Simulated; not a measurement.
## YCu: computed property card

YCu:
```cif
data_CuY
_chemical_formula_sum 'Y1 Cu1'
_space_group_name_H-M_alt 'Pm-3m'
_space_group_IT_number 221
_space_group_name_Hall '-P 4 2 3'
_cell_length_a 3.38120
_cell_length_b 3.38120
_cell_length_c 3.38120
_cell_angle_alpha 90.000
_cell_angle_beta 90.000
_cell_angle_gamma 90.000
loop_
_atom_site_label
_atom_site_type_symbol
_atom_site_symmetry_multiplicity
_atom_site_Wyckoff_symbol
_atom_site_fract_x
_atom_site_fract_y
_atom_site_fract_z
_atom_site_occupancy
Y1 Y 1 a 0.00000 0.00000 0.00000 1
Cu1 Cu 1 b 0.50000 0.50000 0.50000 1
```

Space group Pm-3m (No. 221), CsCl type; conventional cell a = b = c = 3.3812 Å, α = β = γ = 90.00°.

Method: LDA (plane waves, PAW). Geometry: relaxed at this level of theory. Other levels are named where they apply.

Cell and energy:

- Volume per atom: 19.33 Å³
- Density: 6.55 g/cm³
- Formation energy from the elements (no fitted shifts): -0.22 eV/atom

Electronic structure:

- Electronic character = metallic (no gap)
- Density of states at the Fermi level = 0.55 states/eV per atom (mean over ±0.08 eV)

Mechanics:

* **Bulk modulus (Birch–Murnaghan fit)**: 85.6 GPa
* **Pressure derivative B′**: 4.1
* **Elastic constants (relaxed ions, GPa)**: C11 = 133, C12 = 62.0, C44 = 41.6
* **Mechanical stability**: stable (all eigenvalues of C positive)
* **Hill bulk and shear moduli**: 85.7 and 39.1 GPa
* **Young's modulus**: 102 GPa
* **Poisson's ratio**: 0.30
* **Debye temperature from the elastic constants**: 303 K

Phonons:

- Highest zone-centre frequency: 151 cm^-1
- Zone-centre stability: no imaginary mode at Γ

Measured values beside these (the calculation is for a static lattice, so differences also hold thermal and zero-point effects unless the basis says static lattice):

| quantity | measured | LDA | basis and source |
|---|---|---|---|
| C11 (GPa) | 113 | 133 | room temperature; 300 K; as given in arXiv:1104.5143 |
| C12 (GPa) | 48.4 | 62.0 | room temperature; 300 K; as given in arXiv:1104.5143 |
| C44 (GPa) | 32.3 | 41.6 | room temperature; 300 K; as given in arXiv:1104.5143 |

The first step of the workflow began from a Materials Project structure, measured or hypothetical; the Crystallography Open Database copy checked does not list it. Whether it is the stable phase at ambient conditions was not checked. Symmetry was held in the LDA relaxation. No spin polarisation was allowed. As this level gives no gap, shear constants depend on the k-mesh and smearing (Fermi–Dirac, 0.1 eV here). As this level gives no gap, phonon frequencies hold no LO–TO term and depend on the k-mesh and smearing (Fermi–Dirac, 0.1 eV here). The references are the lowest solids computed at this level, not always the standard phases. Spin–orbit coupling is left out wherever it is not named.

Potentials: the later of the program's two PAW sets.
